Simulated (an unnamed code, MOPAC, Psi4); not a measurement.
Species: acetic acid, C2H4O2, net charge 0, singlet state. SMILES: O=C(O)C
Coordinates optimised at B3LYP-D3(BJ)/def2-TZVP (unnamed code):
```xyz
8

C     -0.0002     0.1555     0.0020
O      0.1796     1.3444     0.0215
O     -1.2408    -0.3915    -0.0081
H     -1.8728     0.3444     0.0037
C      1.0672    -0.8999    -0.0128
H      2.0452    -0.4283    -0.0186
H      0.9651    -1.5397     0.8649
H      0.9497    -1.5333    -0.8929
```

AM1 beside other levels, property by property. Terms: frozen cores in correlated levels; non-relativistic; UHF or UKS for open shells; no spin-orbit coupling; no dispersion term unless named; six Cartesian d functions in 6-31G* and its kin unless marked 5d. Basis-set limits of correlation are two-point, X^-3; Hartree-Fock from the larger set. [CCSD(T)-MP2]/basis is that difference in the basis named. Ab initio and DFT rows: single points at B3LYP-D3(BJ) geometries (unnamed code), with unscaled harmonic terms from B3LYP/6-31G* at its own minima, enthalpies of formation by atomisation with measured atoms. Semi-empirical rows: MOPAC heats of formation at their own minima for 298 K; dipoles at the shared geometry.

Measured values: Active Thermochemical Tables 1.112 (ions: stationary electron), as tabulated in the package chemicals; G2/97 table in ASE (Curtiss et al.); G2/97 table in ASE (Curtiss et al.), the entry of HO doubted and unchecked; G2/97 table in ASE (Curtiss et al.); NIST CCCBDB, as tabulated in the package chemicals; they hold spin-orbit and core effects, anharmonicity and other conformers. Coupled cluster (unnamed code) is a level with limits of its own, used here on species with T1 under 0.025 (0.045 for open shells) and stable references: (a) RI-MP2/CBS(aug-cc-pVTZ,aug-cc-pVQZ)+[CCSD(T)-MP2]/aug-cc-pVTZ; (b) RI-MP2/CBS(cc-pVTZ,cc-pVQZ)+[CCSD(T)-MP2]/cc-pVTZ.

| property | AM1 (MOPAC) | PM3 (MOPAC) | PM6 (MOPAC) | wB97X-D/6-31G* (Psi4) | to compare with |
|---|---|---|---|---|---|
| C-O bond dissociation enthalpy at 298 K, to C[C]=O + [OH] (HO) (kcal/mol) | 90.1 | 84.3 | 94.0 | 111.9 | 110.5 measured |
| enthalpy of formation at 298 K (kcal/mol) | -103.0 | -102.0 | -101.1 | -99.8 | -103.4 measured |
| size of the dipole moment (D) | 1.59 | 1.62 | 1.92 | 1.61 | 1.70 measured |
| C-H bond dissociation enthalpy at 298 K, to [CH2]C(=O)O + H atom (kcal/mol) | 88.1 | 87.5 | 90.3 | 97.7 | 99.4 coupled cluster (b) |
| C-C bond dissociation enthalpy at 298 K, to O=[C]O + [CH3] (CH3) (kcal/mol) | 78.3 | 71.2 | 70.1 | 97.4 | 95.7 coupled cluster (a) |

As the rows show:
- C-O bond dissociation enthalpy at 298 K, to C[C]=O + [OH] (HO): AM1 lies 20.4 kcal/mol below the measured value.
- enthalpy of formation at 298 K: AM1 lies 0.4 kcal/mol above the measured value.
- size of the dipole moment: AM1 lies 0.11 D below the measured value.
- C-H bond dissociation enthalpy at 298 K, to [CH2]C(=O)O + H atom: AM1 lies 11.3 kcal/mol below coupled cluster.
- C-C bond dissociation enthalpy at 298 K, to O=[C]O + [CH3] (CH3): AM1 lies 17.4 kcal/mol below coupled cluster.

The properties are those with a value to compare with, at most eight drawn at random. No case is left out for the size of its miss. Left out are saddle points of the reference geometry, anions that the best level run finds unbound, excited spin states, species near biochemistry, cases with under five habitual levels, runs that failed or whose electronic state is in doubt, and table entries that another table contradicts.
